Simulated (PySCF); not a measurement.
# SiS (SMILES [Si-]#[S+]): HF/3-21G

Aim: the vertical ionisation energy of SiS at HF/3-21G, from 2 runs. The job is set up through a Python script.

The calculation is run with PySCF 2.14.0.

6 further runs of the same task are left out: 6 set aside as unsound or not needed.

**What was measured.**

From NIST CCCBDB, for the gas: dipole moment 1.73 D.

The results are compared with them further down.

### Step 1. The structure to begin with

SiS: 2 atoms, total charge 0, spin state singlet. SMILES: `[Si-]#[S+]`. The bond length is the measured one.

Bond lengths: Si1–S2 1.929 Å.

### Step 2. The energy at HF/3-21G

Contents of run.py:

```python
from pyscf import gto

mol = gto.Mole()
mol.atom = '''
Si     0.000000     0.000000     0.000000
S      0.000000     0.000000     3.645888
'''
mol.verbose = 4
mol.unit = 'bohr'
mol.spin = 0
mol.basis = '3-21g'
mol.max_memory = 1860
mol.build()

myscf = mol.RHF()
myscf.conv_tol = 1e-10
myscf.kernel()
if not myscf.converged:
    myscf = myscf.newton().run(myscf.mo_coeff, myscf.mo_occ)

e_final = myscf.e_tot
print(f'total energy: {e_final:.8f} hartree')
```

Launch:

```sh
OMP_NUM_THREADS=1 python run.py
```

What it wrote:

```text
PySCF version 2.14.0

[INPUT] num. atoms = 2
[INPUT] num. electrons = 30
[INPUT] charge = 0
[INPUT] spin (= nelec alpha-beta = 2S) = 0
[INPUT] symmetry False subgroup None
[INPUT] Mole.unit = bohr
[INPUT] Symbol           X                Y                Z      unit          X                Y                Z       unit  Magmom
[INPUT]  1 Si     0.000000000000   0.000000000000   0.000000000000 AA    0.000000000000   0.000000000000   0.000000000000 Bohr   0.0
[INPUT]  2 S      0.000000000000   0.000000000000   1.929320843167 AA    0.000000000000   0.000000000000   3.645888000000 Bohr   0.0

nuclear repulsion = 61.439078764899
number of shells = 14
number of NR pGTOs = 54
number of NR cGTOs = 26
basis = 3-21g
ecp = {}

******** <class 'pyscf.scf.hf.RHF'> ********
method = RHF
initial guess = minao
damping factor = 0
level_shift factor = 0
DIIS = <class 'pyscf.scf.diis.CDIIS'>
diis_start_cycle = 1
diis_space = 8
diis_damp = 0
SCF conv_tol = 1e-10
SCF conv_tol_grad = None
SCF max_cycles = 50
direct_scf = True
direct_scf_tol = 1e-13
Set gradient conv threshold to 1e-05
Initial guess from minao.
init E= -682.541478204223
  HOMO = -0.271011534501761  LUMO = -0.0225054989907685  gap/eV = 6.76219
cycle= 1 E= -682.920602962955  delta_E= -0.379  |g|= 0.345  |ddm|= 1.69
  HOMO = -0.350876736028864  LUMO = -0.00947805540413268  gap/eV = 9.28993
cycle= 2 E= -682.936873123227  delta_E= -0.0163  |g|= 0.338  |ddm|= 0.997
  HOMO = -0.390665118488618  LUMO = 0.00854110826863601  gap/eV = 10.86295
cycle= 3 E= -682.978323616133  delta_E= -0.0415  |g|= 0.0138  |ddm|= 0.447
  HOMO = -0.388420426212728  LUMO = 0.0162036259771663  gap/eV = 11.01038
cycle= 4 E= -682.978458488112  delta_E= -0.000135  |g|= 0.00294  |ddm|= 0.0478
  HOMO = -0.389646347143493  LUMO = 0.0149838182542658  gap/eV = 11.01055
cycle= 5 E= -682.978464527983  delta_E= -6.04e-06  |g|= 0.000539  |ddm|= 0.0112
  HOMO = -0.389674826431664  LUMO = 0.0148692422459714  gap/eV = 11.00820
cycle= 6 E= -682.978464681289  delta_E= -1.53e-07  |g|= 0.000162  |ddm|= 0.0013
  HOMO = -0.38967461608639  LUMO = 0.0148639618864017  gap/eV = 11.00806
cycle= 7 E= -682.978464704841  delta_E= -2.36e-08  |g|= 3.89e-05  |ddm|= 0.000626
  HOMO = -0.38966828923257  LUMO = 0.0148598734460647  gap/eV = 11.00777
cycle= 8 E= -682.978464706801  delta_E= -1.96e-09  |g|= 5.29e-06  |ddm|= 0.000236
  HOMO = -0.389668741574859  LUMO = 0.0148599285247023  gap/eV = 11.00779
cycle= 9 E= -682.978464706833  delta_E= -3.14e-11  |g|= 5.34e-07  |ddm|= 3.83e-05
  HOMO = -0.389668736888784  LUMO = 0.0148598457706976  gap/eV = 11.00778
Extra cycle  E= -682.978464706833  delta_E= -6.82e-13  |g|= 2.3e-07  |ddm|= 2.27e-06
converged SCF energy = -682.978464706833
total energy: -682.97846471 hartree
```

It took 0.58 s on 1 thread of Arm Neoverse V2, shared host; peak memory 0.12 GiB.

### Step 3. The doublet cation, same level

Contents of input.py:

```python
from pyscf import gto, scf

molecule = gto.Mole()
molecule.atom = 'Si 0.000000 0.000000 0.000000; S 0.000000 0.000000 1.929321'
molecule.charge = 1
molecule.verbose = 3
molecule.max_memory = 1860
molecule.spin = 1
molecule.basis = '3-21g'
molecule.build()

hf = scf.UHF(molecule)
hf.conv_tol = 1e-10
hf.kernel()
if not hf.converged:
    hf = hf.newton().run(hf.mo_coeff, hf.mo_occ)

e_tot = hf.e_tot
print('E(%s) = %.9f' % ('HF', e_tot))
```

Launch:

```sh
OMP_NUM_THREADS=1 python input.py
```

What it wrote:

```text
converged SCF energy = -682.616516042923  <S^2> = 0.78005674  2S+1 = 2.0298342
E(HF) = -682.616516043
```

Run time: 0.5 s. Hardware: 1 thread of Arm Neoverse V2, shared host; peak memory 0.099 GiB.

### Step 4. Summary of results

Level: HF/3-21G.

```
                                          quantity          value
                         singlet SiS: total energy  -682.97846 Eh
                        singlet SiS: dipole moment         2.94 D
                          singlet SiS: HOMO energy      -10.60 eV
                          singlet SiS: LUMO energy        0.40 eV
                        singlet SiS: HOMO–LUMO gap       11.01 eV
                      doublet cation: total energy  -682.61652 Eh
doublet cation: HOMO energy (highest over α and β)      -17.78 eV
 doublet cation: LUMO energy (lowest over α and β)       -9.12 eV
                              doublet cation: ⟨S²⟩          0.780
vertical ionisation energy (to the doublet cation)       9.849 eV
```

Removing an electron at fixed nuclei costs 9.85 eV (950 kJ/mol). The negative HOMO energy of the first species, 10.60 eV, lies 0.75 eV above that difference. At HF/3-21G: Experiment gives 1.73 D for the dipole moment (NIST CCCBDB), so the computed value is 1.21 D (70 %) too high.
